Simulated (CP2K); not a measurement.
# PBE/DZVP-MOLOPT-SR-GTH (core potential) run of C2H6O (dimethyl ether)

What is the vertical singlet–triplet gap of C2H6O (dimethyl ether) at PBE/DZVP-MOLOPT-SR-GTH (core potential)? 

The calculation is run with CP2K 2026.2.

1 further run of the same task is left out (set aside as unsound or not needed).

**Measured values to compare with.**

NIST CCCBDB quotes, for the gas: dipole moment 1.3 D.

The runs below are set against these values where they give the same quantity.

## (1) The system as given

The species is C2H6O (9 atoms), meant as a singlet with charge 0. As SMILES, `COC`. The coordinates come from a PBE0-D4/def2-TZVP relaxation.

Bond lengths: C1–O2 1.399 Å, O2–C3 1.399 Å, C1–H4 1.100 Å, C1–H5 1.090 Å, C1–H6 1.100 Å, C3–H7 1.100 Å, C3–H8 1.090 Å, C3–H9 1.100 Å. Some angles: C1–O2–C3 112.1°, O2–C1–H4 111.6°, O2–C1–H5 107.7°, O2–C1–H6 111.6°, O2–C3–H7 111.6°, O2–C3–H8 107.7°, O2–C3–H9 111.6°, H4–C1–H5 108.9°, H4–C1–H6 108.2°, H5–C1–H6 108.9°.

## (2) The energy at PBE/DZVP-MOLOPT-SR-GTH (core potential)

Contents of job.inp:

```
&FORCE_EVAL
    METHOD QS
    &DFT
        BASIS_SET_FILE_NAME BASIS_MOLOPT
        POTENTIAL_FILE_NAME GTH_POTENTIALS
        CHARGE 0
        MULTIPLICITY 1
        ! Quickstep
        &QS
            METHOD GPW
            EPS_DEFAULT 1.0E-10
        &END QS
        &MGRID
            CUTOFF 400
            REL_CUTOFF 50
            NGRIDS 4
        &END MGRID
        ! cluster boundary conditions
        &POISSON
            PERIODIC NONE
            POISSON_SOLVER MULTIPOLE
        &END POISSON
        &SCF
            SCF_GUESS ATOMIC
            EPS_SCF 1.0E-06
            MAX_SCF 80
            ADDED_MOS 3
            &DIAGONALIZATION
                ALGORITHM STANDARD
            &END DIAGONALIZATION
            &MIXING
                METHOD DIRECT_P_MIXING
                ALPHA 0.4
            &END MIXING
        &END SCF
        &XC
            &XC_FUNCTIONAL PBE
            &END XC_FUNCTIONAL
        &END XC
        ! extra output
        &PRINT
            &MOMENTS
                PERIODIC F
                REFERENCE COM
                MAX_MOMENT 1
            &END MOMENTS
            &MO ON
                ENERGIES T
                OCCUPATION_NUMBERS T
                NDIGITS 6
                &EACH
                    QS_SCF 0
                &END EACH
                ADD_LAST NUMERIC
            &END MO
            &HIRSHFELD OFF
            &END HIRSHFELD
        &END PRINT
    &END DFT
    &SUBSYS
        ! box in angstrom
        &CELL
            ABC [angstrom] 9.7 10.2 10.1
            PERIODIC NONE
        &END CELL
        &COORD
            C     -0.413190     0.872670    -0.645330
            O      0.563380    -0.127830    -0.595980
            C      0.479050    -0.887610     0.575660
            H     -1.427650     0.449000    -0.618190
            H     -0.283130     1.417120    -1.580990
            H     -0.312930     1.577090     0.193180
            H     -0.493490    -1.394000     0.659910
            H      1.266920    -1.640470     0.540090
            H      0.621040    -0.265980     1.471640
        &END COORD
        &TOPOLOGY
            &CENTER_COORDINATES
            &END CENTER_COORDINATES
        &END TOPOLOGY
        &KIND C
            BASIS_SET DZVP-MOLOPT-SR-GTH-q4
            POTENTIAL GTH-PBE-q4
        &END KIND
        &KIND O
            BASIS_SET DZVP-MOLOPT-SR-GTH-q6
            POTENTIAL GTH-PBE-q6
        &END KIND
        &KIND H
            BASIS_SET DZVP-MOLOPT-SR-GTH-q1
            POTENTIAL GTH-PBE-q1
        &END KIND
    &END SUBSYS
&END FORCE_EVAL

&GLOBAL
    PROJECT job
    RUN_TYPE ENERGY
    PRINT_LEVEL MEDIUM
&END GLOBAL
```

Started as:

```
$ OMP_NUM_THREADS=1 cp2k.psmp -i job.inp -o job.out
```

Standard output:

```text
CP2K| version string:                                       CP2K version 2026.2
[...]
 GLOBAL| Method name                                                        CP2K
[...]
 GLOBAL| Run type                                                         ENERGY
[...]
 DFT| Spin restricted Kohn-Sham (RKS) calculation                            RKS
 DFT| Multiplicity                                                             1
[...]
 DFT| Charge                                                                   0
[...]
 FUNCTIONAL| PBE:
 QS| Method:                                                                 GPW
[...]
 QS| Density cutoff [a.u.]:                                                200.0
[...]
 QS| Relative density cutoff [a.u.]:                                        25.0
[...]
                             - Atoms:                                          9
[...]
                             - Spherical basis functions:                     69
[...]
 Number of electrons:                                                         20
[...]
     1 P_Mix/Diag. 0.40E+00    1.2     0.91629623       -30.1177808563 -3.01E+01
[...]
    13 DIIS/Diag.  0.23E-06    1.2     0.00000017       -30.9465111363 -2.26E-12
  *** SCF run converged in    13 steps ***
[...]
  Overlap energy of the core charge distribution:               0.00000158776686
  Self energy of the core charge distribution:                -76.65906668574564
  Core Hamiltonian energy:                                     23.39157614145752
  Hartree energy:                                              31.50519096782846
  Exchange-correlation energy:                                 -9.18421314762763
  Total energy:                                               -30.94651113632044
[...]
                     Mulliken Population Analysis
 #  Atom  Element  Kind  Atomic population                           Net charge
       1     C        1          4.177597                             -0.177597
       2     O        2          6.135765                             -0.135765
       3     C        1          4.177905                             -0.177905
       4     H        3          0.919820                              0.080180
       5     H        3          0.914622                              0.085378
       6     H        3          0.919895                              0.080105
       7     H        3          0.919863                              0.080137
       8     H        3          0.914648                              0.085352
       9     H        3          0.919886                              0.080114
 # Total charge                             20.000000                 -0.000000
[...]
  Dipole moment [Debye]
    X= -0.8385135E+00 Y=  0.1899732E+00 Z=  0.8849874E+00  Total=      1.2338547
 ENERGY| Total FORCE_EVAL ( QS ) energy [hartree]            -30.946511136320439
[...]
```

Run time: 17 s. Hardware: 1 thread of Arm Neoverse V1, shared host; peak memory 0.78 GiB.

## (3) The triplet, same level

Contents of molecule.xyz:

```xyz
9

C     -0.413190     0.872670    -0.645330
O      0.563380    -0.127830    -0.595980
C      0.479050    -0.887610     0.575660
H     -1.427650     0.449000    -0.618190
H     -0.283130     1.417120    -1.580990
H     -0.312930     1.577090     0.193180
H     -0.493490    -1.394000     0.659910
H      1.266920    -1.640470     0.540090
H      0.621040    -0.265980     1.471640
```

Contents of mol.inp:

```
&GLOBAL
    PROJECT_NAME mol
    RUN_TYPE ENERGY
    PRINT_LEVEL MEDIUM
&END GLOBAL
&FORCE_EVAL
    METHOD QS
    &DFT
        BASIS_SET_FILE_NAME BASIS_MOLOPT
        POTENTIAL_FILE_NAME GTH_POTENTIALS
        MULTIPLICITY 3
        UNRESTRICTED_KOHN_SHAM T
        &QS
            METHOD GPW
            EPS_DEFAULT 1.0E-10
        &END QS
        &MGRID
            CUTOFF 400
            REL_CUTOFF 50
            NGRIDS 4
        &END MGRID
        &POISSON
            PERIODIC NONE
            POISSON_SOLVER MULTIPOLE
        &END POISSON
        &SCF
            SCF_GUESS ATOMIC
            EPS_SCF 1.0E-06
            MAX_SCF 80
            ADDED_MOS 3
            &DIAGONALIZATION
                ALGORITHM STANDARD
            &END DIAGONALIZATION
            &MIXING
                METHOD BROYDEN_MIXING
                ALPHA 0.4
                NBUFFER 8
            &END MIXING
        &END SCF
        &XC
            &XC_FUNCTIONAL PBE
            &END XC_FUNCTIONAL
        &END XC
        &PRINT
            &MOMENTS
                PERIODIC F
                REFERENCE COM
                MAX_MOMENT 1
            &END MOMENTS
            &MO ON
                ENERGIES T
                OCCUPATION_NUMBERS T
                NDIGITS 6
                &EACH
                    QS_SCF 0
                &END EACH
                ADD_LAST NUMERIC
            &END MO
            &HIRSHFELD OFF
            &END HIRSHFELD
        &END PRINT
    &END DFT
    &SUBSYS
        &CELL
            ABC 9.7 10.2 10.1
            PERIODIC NONE
        &END CELL
        &TOPOLOGY
            COORD_FILE_NAME molecule.xyz
            COORD_FILE_FORMAT XYZ
            &CENTER_COORDINATES
            &END CENTER_COORDINATES
        &END TOPOLOGY
        &KIND C
            BASIS_SET DZVP-MOLOPT-SR-GTH-q4
            POTENTIAL GTH-PBE-q4
        &END KIND
        &KIND O
            BASIS_SET DZVP-MOLOPT-SR-GTH-q6
            POTENTIAL GTH-PBE-q6
        &END KIND
        &KIND H
            BASIS_SET DZVP-MOLOPT-SR-GTH-q1
            POTENTIAL GTH-PBE-q1
        &END KIND
    &END SUBSYS
&END FORCE_EVAL
```

Started as:

```
$ OMP_NUM_THREADS=1 cp2k.psmp -i mol.inp -o mol.out
```

Standard output, cut to the lines that bear on the results:

```text
CP2K| version string:                                       CP2K version 2026.2
[...]
 GLOBAL| Method name                                                        CP2K
[...]
 GLOBAL| Run type                                                         ENERGY
[...]
 DFT| Spin unrestricted (spin-polarized) Kohn-Sham calculation               UKS
 DFT| Multiplicity                                                             3
[...]
 DFT| Charge                                                                   0
[...]
 FUNCTIONAL| PBE:
 QS| Method:                                                                 GPW
[...]
 QS| Density cutoff [a.u.]:                                                200.0
[...]
 QS| Relative density cutoff [a.u.]:                                        25.0
[...]
                             - Atoms:                                          9
[...]
                             - Spherical basis functions:                     69
[...]
 Number of electrons:                                                         11
[...]
     1 NoMix/Diag. 0.40E+00    1.9     0.49379451       -30.1316231784 -3.01E+01
[...]
    18 Broy./Diag. 0.40E+00    2.6     0.00000056       -30.6650069667 -9.53E-06
  *** SCF run converged in    18 steps ***
[...]
  Overlap energy of the core charge distribution:               0.00000158776686
  Self energy of the core charge distribution:                -76.65906668574564
  Core Hamiltonian energy:                                     23.49356998347832
  Hartree energy:                                              31.62533359485176
  Exchange-correlation energy:                                 -9.12484544700671
  Total energy:                                               -30.66500696665542
[...]
  Ideal and single determinant S**2 :                    2.000000       2.002690
[...]
                     Mulliken Population Analysis
 #  Atom  Element  Kind  Atomic population (alpha,beta) Net charge  Spin moment
       1     C        1         2.316131     1.965945    -0.282075     0.350186
       2     O        2         3.270687     2.521954     0.207359     0.748733
[...]
  Dipole moment [Debye]
    X= -0.3166508E+00 Y=  0.7120022E-01 Z=  0.3308145E+00  Total=      0.4634387
 ENERGY| Total FORCE_EVAL ( QS ) energy [hartree]            -30.665006966655419
[...]
```

It took 46 s on 1 thread of Arm Neoverse V1, shared host; peak memory 2.1 GiB.

## (4) Summary of results

Level: PBE/DZVP-MOLOPT-SR-GTH (core potential).

```
                                        quantity         value
                           singlet: total energy  -30.94651 Eh
                          singlet: dipole moment        1.23 D
                            singlet: HOMO energy      -5.74 eV
                            singlet: LUMO energy       2.07 eV
                          singlet: HOMO–LUMO gap       7.81 eV
                           triplet: total energy  -30.66501 Eh
                          triplet: dipole moment        0.46 D
                                   triplet: ⟨S²⟩         2.003
vertical energy of the triplet above the singlet      7.660 eV
```

**Reading.** At this shape the triplet lies 7.66 eV (739 kJ/mol) above the singlet. At PBE/DZVP-MOLOPT-SR-GTH: The measured dipole moment is 1.30 D (NIST CCCBDB); the computed value is 0.07 D (5 %) too low.
